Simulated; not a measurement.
# AlPH (doublet): one geometry, many settings at distance Al1–H3 = 1.581 Å

What do other methods and options give for AlPH (doublet) at this geometry, and how long do they take?

Computed with an electronic-structure code, Gaussian basis. Level: the settings change from run to run.

18 further runs of the same task are left out: 1 for a known fault of the program, 15 that didn't finish, 2 set aside as unsound or not needed.

### 1 The system

The geometry derives from a PBE0/def2-TZVP stationary point (not a proven minimum). One bond is set to the value named and the two fragments are kept rigid.

3 atoms, charge 0, spin multiplicity 2.

Atoms are counted from 1 here; the program's logs count them from 0.

Bond lengths: Al1–P2 2.144 Å, Al1–H3 1.581 Å. Angles: P2–Al1–H3 180.0°.

Coordinates:

```xyz
3
AlHP
Al    0.0000    0.0000    0.1876
P     0.0000    0.0000   -1.9566
H     0.0000    0.0000    1.7690
```

### 2 NEVPT2(7,7)/cc-pVDZ

in.yaml reads:

```yaml
crystal:
  periodic: [false, false, false]
  atoms:
    - {symbol: Al, position_ang: [0.000000, 0.000000, 0.187600]}
    - {symbol: P, position_ang: [0.000000, 0.000000, -1.956600]}
    - {symbol: H, position_ang: [0.000000, 0.000000, 1.769000]}
basis:
  gaussian: {orbitals: cc-pVDZ}
magnetization: {spin_polarized: false, initial_magnetization: 1}
correlation: {method: sc_nevpt2, electrons: outside_noble_gas, active_space: {window: {electrons: 7, orbitals: 7}, states: [{multiplicity: 2, weights: [1, 0.5, 1, 1]}]}}
```

Launch:

```console
> dft run in.yaml --threads 1 --pin off --events-out ev --progress --plain --max-ram 2393MiB
```

Standard output:

```text
Functional definition: HF
  name "HF"
  cite "Fock, Z. Phys. 61, 126 (1930) doi:10.1007/BF01340294"
  parent pbe
  exchange = exact_x
  correlation = 0
749 factors; integrals over basis functions are off by at most 1.6e-7 eV
mean field evaluation 1: about -15868.2867 eV, gradient 1.2e1 eV
mean field evaluation 2: about -15868.2887 eV, gradient 1.2e1 eV
mean field evaluation 4: about -15869.1059 eV, gradient 1.7e0 eV
mean field evaluation 8: about -15869.1362 eV, gradient 2.3e-3 eV
mean field evaluation 16: about -15869.1362 eV, gradient 2.3e-6 eV
mean field evaluation 32: about -15867.2699 eV, gradient 1.2e0 eV
mean field -15869.13620527 eV, -583.1799990569 hartree, gradient 2.3e-6 eV, S^2 0.750000; 4 other end points of the search recorded, 0 dependent functions left out
reference -15869.13620527 eV, -583.1799990569 hartree; 15, 14 occupied and 26, 27 virtual orbitals, 749 factors
state -15870.21800504 eV, -583.2197544652 hartree
state -15870.18389081 eV, -583.2185007902 hartree
state -15868.52658308 eV, -583.1575958544 hartree
state -15867.01701157 eV, -583.1021201249 hartree
state -15870.21800504 eV, -583.2197544652 hartree; corrected -15873.47259818 eV, -583.3393585570 hartree
state -15870.18389081 eV, -583.2185007902 hartree; corrected -15873.46430093 eV, -583.3390536385 hartree
state -15868.52658308 eV, -583.1575958544 hartree; corrected -15871.78337948 eV, -583.2772809147 hartree
state -15867.01701157 eV, -583.1021201249 hartree; corrected -15870.34361791 eV, -583.2243706530 hartree
Total energy: -15872.09478458 eV, -583.2887248411 hartree
```

Wall time 3.6 s (1 thread of Arm Neoverse V2, shared host).

From the report: 304 determinants; active occupations (of the averaged states) 1.96, 1.70, 1.48, 1.43, 0.28, 0.11, 0.05.

### 3 BCCD on ROHF/cc-pVDZ

in.yaml reads:

```yaml
crystal:
  periodic: [false, false, false]
  atoms:
    - {symbol: Al, position_ang: [0.000000, 0.000000, 0.187600]}
    - {symbol: P, position_ang: [0.000000, 0.000000, -1.956600]}
    - {symbol: H, position_ang: [0.000000, 0.000000, 1.769000]}
basis:
  gaussian: {orbitals: cc-pVDZ}
magnetization: {spin_polarized: false, initial_magnetization: 1}
hamiltonian: {pseudopotentials: {relativity: scalar}}
correlation: {method: bccd, electrons: outside_noble_gas}
accuracy: high
scf: {omitted_lower_state_checks: [cluster_reference]}
output: {forces: true}
```

Same command.

Standard output:

```text
Functional definition: HF
  name "HF"
  cite "Fock, Z. Phys. 61, 126 (1930) doi:10.1007/BF01340294"
  parent pbe
  exchange = exact_x
  correlation = 0
these checks for a lower state are left out or cut short: cluster_reference
796 factors; integrals over basis functions are off by at most 3.4e-9 eV
mean field evaluation 1: about -15898.8735 eV, gradient 1.2e1 eV
mean field evaluation 2: about -15898.8762 eV, gradient 1.2e1 eV
mean field evaluation 4: about -15899.6897 eV, gradient 1.7e0 eV
mean field evaluation 8: about -15899.7196 eV, gradient 2.3e-3 eV
mean field evaluation 16: about -15899.7196 eV, gradient 2.0e-8 eV
mean field evaluation 32: about -15897.6580 eV, gradient 4.0e-1 eV
mean field -15899.71961522 eV, -584.3039186424 hartree, gradient 2.1e-8 eV, S^2 0.750000; 4 other end points of the search recorded, 0 dependent functions left out
10 core orbitals not correlated: weight in the atoms' cores, before any rotation towards them, 1.000 or more for the frozen orbitals, at most 0.000 for the correlated occupied ones
reference -15899.71961522 eV, -584.3039186424 hartree; 5, 4 occupied and 26, 27 virtual orbitals, 796 factors
second order -4.12954864 eV of doubles, -0.05117076 eV of singles
cycle   1  -4.70364847 eV  change   -5.2e-1 eV  update   8.2e-2
cycle   2  -4.88797221 eV  change   -1.8e-1 eV  update   3.0e-2
cycle   3  -4.94290031 eV  change   -5.5e-2 eV  update   2.0e-2
cycle   4  -4.93757733 eV  change    5.3e-3 eV  update   6.9e-3
cycle   5  -4.93635888 eV  change    1.2e-3 eV  update   3.4e-3
cycle   6  -4.93625010 eV  change    1.1e-4 eV  update   1.8e-3
cycle   7  -4.93673183 eV  change   -4.8e-4 eV  update   8.3e-4
cycle   8  -4.93692362 eV  change   -1.9e-4 eV  update   3.7e-4
cycle   9  -4.93686337 eV  change    6.0e-5 eV  update   2.0e-4
cycle  10  -4.93683754 eV  change    2.6e-5 eV  update   9.3e-5
cycle  11  -4.93685124 eV  change   -1.4e-5 eV  update   4.2e-5
cycle  12  -4.93683661 eV  change    1.5e-5 eV  update   2.0e-5
cycle  13  -4.93682739 eV  change    9.2e-6 eV  update   1.1e-5
cycle  14  -4.93682001 eV  change    7.4e-6 eV  update   4.7e-6
cycle  15  -4.93682044 eV  change   -4.3e-7 eV  update   2.1e-6
cycle  16  -4.93682164 eV  change   -1.2e-6 eV  update   9.6e-7
cycle  17  -4.93682185 eV  change   -2.2e-7 eV  update   4.9e-7
cycle  18  -4.93682176 eV  change    9.3e-8 eV  update   2.7e-7
cycle  19  -4.93682166 eV  change    9.9e-8 eV  update   1.1e-7
cycle  20  -4.93682175 eV  change   -8.6e-8 eV  update   6.4e-8
cycle  21  -4.93682176 eV  change   -8.4e-9 eV  update   4.4e-8
cycle  22  -4.93682178 eV  change   -2.1e-8 eV  update   2.9e-8
cycle  23  -4.93682138 eV  change    3.9e-7 eV  update   1.0e-7
cycle  24  -4.93682137 eV  change    1.1e-8 eV  update   3.4e-8
cycle  25  -4.93682136 eV  change    1.2e-8 eV  update   1.1e-8
cycle  26  -4.93682136 eV  change  -9.3e-10 eV  update   4.4e-9
cycle  27  -4.93682136 eV  change  -9.2e-10 eV  update   1.9e-9
cycle  28  -4.93682136 eV  change  -6.7e-11 eV  update  9.7e-10
the calculation of the forces begins
Total energy: -15904.65643658 eV, -584.4853434812 hartree
Relativity: scalar
Atom 0 at     0.000000     0.000000     0.187600 Å, force     0.000000     0.000000     0.562416 eV/Å
Atom 1 at     0.000000     0.000000    -1.956600 Å, force    -0.000000     0.000000    -0.571296 eV/Å
Atom 2 at     0.000000     0.000000     1.769000 Å, force    -0.000000    -0.000000     0.008880 eV/Å
Dipole moment:    -0.000000    -0.000000     0.517499 e Å
Checks for a lower state left out: cluster_reference
```

Wall time 4.5 s (1 thread of Arm Neoverse V2, shared host).

From the report: correlation -4.9368 eV; largest double amplitude 0.09.

### 4 HF/def2-SVP

in.yaml reads:

```yaml
crystal:
  periodic: [false, false, false]
  atoms:
    - {symbol: Al, position_ang: [0.000000, 0.000000, 0.187600]}
    - {symbol: P, position_ang: [0.000000, 0.000000, -1.956600]}
    - {symbol: H, position_ang: [0.000000, 0.000000, 1.769000]}
basis:
  gaussian: {orbitals: def2-SVP}
magnetization: {spin_polarized: false, initial_magnetization: 1}
hamiltonian: {xc: hf}
output: {orbitals: {seedname: orbitals}}
```

The command is unchanged.

Standard output:

```text
Functional definition: HF
  name "HF"
  cite "Fock, Z. Phys. 61, 126 (1930) doi:10.1007/BF01340294"
  parent pbe
  exchange = exact_x
  correlation = 0
369 factors; integrals over basis functions are off by at most 1.0e-3 eV
mean field evaluation 1: about -15863.0818 eV, gradient 1.2e1 eV
mean field evaluation 2: about -15863.0852 eV, gradient 1.2e1 eV
mean field evaluation 4: about -15863.9009 eV, gradient 1.8e0 eV
mean field evaluation 8: about -15863.9321 eV, gradient 2.9e-3 eV
mean field evaluation 16: about -15863.6572 eV, gradient 6.6e0 eV
mean field -15863.93205880 eV, -582.9887502017 hartree, gradient 9.8e-6 eV, S^2 0.750000; 0 other end points of the search recorded, 0 dependent functions left out
reference -15863.93205880 eV, -582.9887502017 hartree; 15, 14 occupied and 26, 27 virtual orbitals, 369 factors
Total energy: -15863.93205880 eV, -582.9887502017 hartree
```

It took 0.18 s on 1 thread of Arm Neoverse V2, shared host.

### 5 CASSCF(3,9)/def2-SVP

Edit in.yaml of step 4 so:

```diff
@@ -9,3 +9,2 @@
 magnetization: {spin_polarized: false, initial_magnetization: 1}
-hamiltonian: {xc: hf}
-output: {orbitals: {seedname: orbitals}}
+correlation: {active_space: {window: {electrons: 3, orbitals: 9}}}
```

Same command.

Standard output:

```text
Functional definition: HF
  name "HF"
  cite "Fock, Z. Phys. 61, 126 (1930) doi:10.1007/BF01340294"
  parent pbe
  exchange = exact_x
  correlation = 0
369 factors; integrals over basis functions are off by at most 1.0e-3 eV
mean field evaluation 1: about -15863.0818 eV, gradient 1.2e1 eV
mean field evaluation 2: about -15863.0852 eV, gradient 1.2e1 eV
mean field evaluation 4: about -15863.9009 eV, gradient 1.8e0 eV
mean field evaluation 8: about -15863.9321 eV, gradient 2.9e-3 eV
mean field evaluation 16: about -15863.9321 eV, gradient 6.1e-6 eV
mean field evaluation 32: about -15862.1118 eV, gradient 1.2e0 eV
mean field -15863.93205880 eV, -582.9887502017 hartree, gradient 3.0e-6 eV, S^2 0.750000; 4 other end points of the search recorded, 0 dependent functions left out
reference -15863.93205880 eV, -582.9887502017 hartree; 15, 14 occupied and 26, 27 virtual orbitals, 369 factors
state -15864.92057981 eV, -583.0250776788 hartree
Total energy: -15864.92057981 eV, -583.0250776788 hartree
```

It took 8 s on 1 thread of Arm Neoverse V2, shared host.

From the report: 324 determinants; active occupations 1.95, 0.99, 0.02, 0.02, 0.01, 0.01, 0.00, 0.00, 0.00.

### 6 NEVPT4(SD)(1,3)/6-31G

Edit in.yaml of step 5 so:

```diff
@@ -7,4 +7,5 @@
 basis:
-  gaussian: {orbitals: def2-SVP}
+  gaussian: {orbitals: 6-31G}
 magnetization: {spin_polarized: false, initial_magnetization: 1}
-correlation: {active_space: {window: {electrons: 3, orbitals: 9}}}
+correlation: {method: fic_nevpt4_sd, electrons: outside_noble_gas, active_space: {window: {electrons: 1, orbitals: 3}, states: [{multiplicity: 2, weights: [0.5, 1]}]}}
+accuracy: high
```

Same command.

Standard output:

```text
Functional definition: HF
  name "HF"
  cite "Fock, Z. Phys. 61, 126 (1930) doi:10.1007/BF01340294"
  parent pbe
  exchange = exact_x
  correlation = 0
565 factors; integrals over basis functions are off by at most 3.7e-9 eV
mean field evaluation 1: about -15866.2621 eV, gradient 1.2e1 eV
mean field evaluation 2: about -15866.2662 eV, gradient 1.2e1 eV
mean field evaluation 4: about -15867.1255 eV, gradient 1.7e0 eV
mean field evaluation 8: about -15867.1579 eV, gradient 3.4e-3 eV
mean field evaluation 16: about -15866.9883 eV, gradient 3.4e0 eV
mean field evaluation 32: about -15865.2191 eV, gradient 2.8e-2 eV
mean field -15867.15789915 eV, -583.1072976479 hartree, gradient 2.0e-8 eV, S^2 0.750000; 4 other end points of the search recorded, 0 dependent functions left out
reference -15867.15789915 eV, -583.1072976479 hartree; 15, 14 occupied and 13, 14 virtual orbitals, 565 factors
state -15866.78117326 eV, -583.0934532269 hartree
state -15863.34108529 eV, -582.9670323257 hartree
state -15866.78117326 eV, -583.0934532269 hartree; corrected -15869.80787494 eV, -583.2046824618 hartree
state -15863.34108529 eV, -582.9670323257 hartree; corrected -15865.58856996 eV, -583.0496258638 hartree
WARN: 1 active orbitals are nearly empty or full. The corrections depend on them more than the energy does, and are more stable in an active space without them
Total energy: -15866.99500495 eV, -583.1013113964 hartree
```

Wall time 0.81 s (1 thread of Arm Neoverse V2, shared host).

From the report: 2 determinants; active occupations (of the averaged states) 0.67, 0.33, 0.00. The report marks this result as in doubt.

### 7 NEVPT2(1,4)/6-31G*

in.yaml reads:

```yaml
crystal:
  periodic: [false, false, false]
  atoms:
    - {symbol: Al, position_ang: [0.000000, 0.000000, 0.187600]}
    - {symbol: P, position_ang: [0.000000, 0.000000, -1.956600]}
    - {symbol: H, position_ang: [0.000000, 0.000000, 1.769000]}
basis:
  gaussian: {orbitals: "6-31G*"}
magnetization: {spin_polarized: false, initial_magnetization: 1}
correlation: {method: sc_nevpt2, electrons: valence, active_space: {window: {electrons: 1, orbitals: 4}, states: [{multiplicity: 2, weights: [1, 1]}], root: 1}}
```

The command is unchanged.

Standard output:

```text
Functional definition: HF
  name "HF"
  cite "Fock, Z. Phys. 61, 126 (1930) doi:10.1007/BF01340294"
  parent pbe
  exchange = exact_x
  correlation = 0
641 factors; integrals over basis functions are off by at most 1.3e-7 eV
mean field evaluation 1: about -15867.2390 eV, gradient 1.2e1 eV
mean field evaluation 2: about -15867.2591 eV, gradient 1.2e1 eV
mean field evaluation 4: about -15868.1188 eV, gradient 1.8e0 eV
mean field evaluation 8: about -15868.1498 eV, gradient 2.0e-1 eV
mean field evaluation 16: about -15868.1511 eV, gradient 3.3e-1 eV
mean field evaluation 32: about -15866.1393 eV, gradient 2.4e-2 eV
mean field -15868.15102396 eV, -583.1437943115 hartree, gradient 6.9e-6 eV, S^2 0.750000; 4 other end points of the search recorded, 0 dependent functions left out
reference -15868.15102396 eV, -583.1437943115 hartree; 15, 14 occupied and 25, 26 virtual orbitals, 641 factors
state -15867.95965647 eV, -583.1367616859 hartree
state -15864.10231033 eV, -582.9950068300 hartree
state -15867.95965647 eV, -583.1367616859 hartree; corrected -15871.93057650 eV, -583.2826903055 hartree
state -15864.10231033 eV, -582.9950068300 hartree; corrected -15867.63953214 eV, -583.1249973336 hartree
WARN: 2 active orbitals are nearly empty or full. The corrections depend on them more than the energy does, and are more stable in an active space without them
Total energy: -15867.63953214 eV, -583.1249973336 hartree
```

Wall time 1.4 s (1 thread of Arm Neoverse V2, shared host).

From the report: 4 determinants; active occupations (of the averaged states) 0.50, 0.50, 0.00, 0.00. The report marks this result as in doubt.

### 8 CASSCF(1,9)/6-31G

in.yaml reads:

```yaml
crystal:
  periodic: [false, false, false]
  atoms:
    - {symbol: Al, position_ang: [0.000000, 0.000000, 0.187600]}
    - {symbol: P, position_ang: [0.000000, 0.000000, -1.956600]}
    - {symbol: H, position_ang: [0.000000, 0.000000, 1.769000]}
basis:
  gaussian: {orbitals: 6-31G}
magnetization: {spin_polarized: false, initial_magnetization: 1}
correlation: {active_space: {window: {electrons: 1, orbitals: 9}}}
scf: {lower_state_search: full}
output: {forces: true}
```

The command is unchanged.

Standard output:

```text
Functional definition: HF
  name "HF"
  cite "Fock, Z. Phys. 61, 126 (1930) doi:10.1007/BF01340294"
  parent pbe
  exchange = exact_x
  correlation = 0
310 factors; integrals over basis functions are off by at most 1.3e-4 eV
mean field evaluation 1: about -15866.2633 eV, gradient 1.2e1 eV
mean field evaluation 2: about -15866.2662 eV, gradient 1.2e1 eV
mean field evaluation 4: about -15867.1255 eV, gradient 1.7e0 eV
mean field evaluation 8: about -15867.1578 eV, gradient 3.4e-3 eV
mean field evaluation 16: about -15867.1618 eV, gradient 3.0e-3 eV
mean field evaluation 32: about -15865.3847 eV, gradient 1.1e0 eV
mean field evaluation 64: about -15867.1415 eV, gradient 8.2e-1 eV
mean field evaluation 96: about -15867.1578 eV, gradient 9.7e-6 eV
mean field -15867.15779347 eV, -583.1072937642 hartree, gradient 2.3e-6 eV, S^2 0.750000; 10 other end points of the search recorded, 0 dependent functions left out
reference -15867.15779347 eV, -583.1072937642 hartree; 15, 14 occupied and 13, 14 virtual orbitals, 310 factors
state -15867.15779347 eV, -583.1072937642 hartree
the calculation of the forces begins
Total energy: -15867.15779347 eV, -583.1072937642 hartree
Atom 0 at     0.000000     0.000000     0.187600 Å, force     0.000000    -0.000000     1.270503 eV/Å
Atom 1 at     0.000000     0.000000    -1.956600 Å, force    -0.000000     0.000000    -1.290551 eV/Å
Atom 2 at     0.000000     0.000000     1.769000 Å, force    -0.000000     0.000000     0.020048 eV/Å
Dipole moment:     0.000000    -0.000000     0.855548 e Å
```

Run time: 0.84 s. Hardware: 1 thread of Arm Neoverse V2, shared host.

From the report: 9 determinants; active occupations 1.00, 0.00, 0.00, 0.00, 0.00, 0.00, 0.00, 0.00, 0.00. With so small a space the active step adds no correlation: the energy is the mean field's.

### 9 CCSDT on ROHF/6-31G

Edit in.yaml of step 8 so:

```diff
@@ -9,4 +9,2 @@
 magnetization: {spin_polarized: false, initial_magnetization: 1}
-correlation: {active_space: {window: {electrons: 1, orbitals: 9}}}
-scf: {lower_state_search: full}
-output: {forces: true}
+correlation: {method: ccsdt, electrons: all}
```

The command is unchanged.

Standard output:

```text
Functional definition: HF
  name "HF"
  cite "Fock, Z. Phys. 61, 126 (1930) doi:10.1007/BF01340294"
  parent pbe
  exchange = exact_x
  correlation = 0
546 factors; integrals over basis functions are off by at most 7.5e-8 eV
mean field evaluation 1: about -15866.2628 eV, gradient 1.2e1 eV
mean field evaluation 2: about -15866.2661 eV, gradient 1.2e1 eV
mean field evaluation 4: about -15867.1255 eV, gradient 1.7e0 eV
mean field evaluation 8: about -15867.1579 eV, gradient 3.4e-3 eV
mean field evaluation 16: about -15867.1193 eV, gradient 1.7e0 eV
mean field evaluation 32: about -15864.8881 eV, gradient 5.4e0 eV
mean field evaluation 64: about -15865.2203 eV, gradient 3.1e-2 eV
mean field evaluation 96: about -15865.2201 eV, gradient 8.6e-2 eV
mean field evaluation 128: about -15863.4390 eV, gradient 7.3e-3 eV
mean field evaluation 160: about -15863.4389 eV, gradient 4.6e-2 eV
mean field evaluation 192: about -15862.9430 eV, gradient 2.7e-1 eV
mean field -15867.15789913 eV, -583.1072976473 hartree, gradient 2.3e-6 eV, S^2 0.750000; 4 other end points of the search recorded, 0 dependent functions left out
mean field evaluation 224: about -15866.9358 eV, gradient 4.8e0 eV
mean field evaluation 256: about -15866.2977 eV, gradient 2.0e0 eV
determinant -15867.15789913 eV, -583.1072976473 hartree, with singles and doubles -15869.97387349 eV, -583.2107827962 hartree
determinant -15865.22033183 eV, -583.0360933621 hartree, with singles and doubles -15868.43386909 eV, -583.1541886782 hartree
reference -15867.15789913 eV, -583.1072976473 hartree; 15, 14 occupied and 13, 14 virtual orbitals, 546 factors
second order -2.29474410 eV of doubles, -0.00929423 eV of singles
cycle   1  -2.56239063 eV  change   -2.6e-1 eV  update   1.1e-1
cycle   2  -2.77711082 eV  change   -2.1e-1 eV  update   5.1e-2
cycle   3  -2.95151100 eV  change   -1.7e-1 eV  update   3.1e-2
cycle   4  -2.95465193 eV  change   -3.1e-3 eV  update   1.0e-2
cycle   5  -2.95303830 eV  change    1.6e-3 eV  update   5.7e-3
cycle   6  -2.95787178 eV  change   -4.8e-3 eV  update   3.1e-3
cycle   7  -2.95643997 eV  change    1.4e-3 eV  update   1.9e-3
cycle   8  -2.95698827 eV  change   -5.5e-4 eV  update   1.2e-3
cycle   9  -2.95840430 eV  change   -1.4e-3 eV  update   6.4e-4
cycle  10  -2.95790978 eV  change    4.9e-4 eV  update   3.1e-4
cycle  11  -2.95809744 eV  change   -1.9e-4 eV  update   1.5e-4
cycle  12  -2.95804259 eV  change    5.5e-5 eV  update   6.7e-5
cycle  13  -2.95809046 eV  change   -4.8e-5 eV  update   3.2e-5
cycle  14  -2.95811486 eV  change   -2.4e-5 eV  update   1.4e-5
cycle  15  -2.95811541 eV  change   -5.5e-7 eV  update   7.1e-6
cycle  16  -2.95811006 eV  change    5.4e-6 eV  update   3.8e-6
cycle  17  -2.95810909 eV  change    9.7e-7 eV  update   2.0e-6
Total energy: -15870.11600822 eV, -583.2160061512 hartree
```

It took 12 s on 1 thread of Arm Neoverse V2, shared host; peak memory 0.28 GiB.

From the report: correlation -2.9581 eV; T1 0.018; largest double amplitude 0.13.

### 10 The runs in one table

Where basis and cores are those of an earlier FCI/6-31G run (-15869.9374 eV), and the state is the same kind, the miss against it is given. † marks a result that the program doubts.

```
                                              level         correlated  functions  energy (eV)  from FCI (meV)    time
       NEVPT2(7,7)/cc-pVDZ (mean of several states)  outside noble gas         41  -15872.0948                   3.6 s
              BCCD on ROHF/cc-pVDZ (relativity set)  outside noble gas         41  -15904.6564                   4.5 s
                                        HF/def2-SVP                            41  -15863.9321                  0.18 s
                               CASSCF(3,9)/def2-SVP                            41  -15864.9206                     8 s
   NEVPT4(SD)(1,3)/6-31G (mean of several states) †  outside noble gas         28  -15866.9950                  0.81 s
NEVPT2(1,4)/6-31G* (excited root 1 of an average) †            valence         40  -15867.6395                   1.4 s
                                  CASSCF(1,9)/6-31G                            28  -15867.1578          2779.6  0.84 s
                                CCSDT on ROHF/6-31G                all         28  -15870.1160                    12 s
```

### 11 Summary of results

```
quantity                      value
    runs                          8
quickest        HF/def2-SVP, 0.18 s
 slowest  CCSDT on ROHF/6-31G, 12 s
```

**Reading.** Total energies in different bases, with other cores or another treatment of relativity can't be set against each other. CCSDT on ROHF/6-31G took 67 times as long as HF/def2-SVP; the jobs differ in more than the method. Hartree-Fock, CASSCF and CASCI lack dynamic correlation by design.
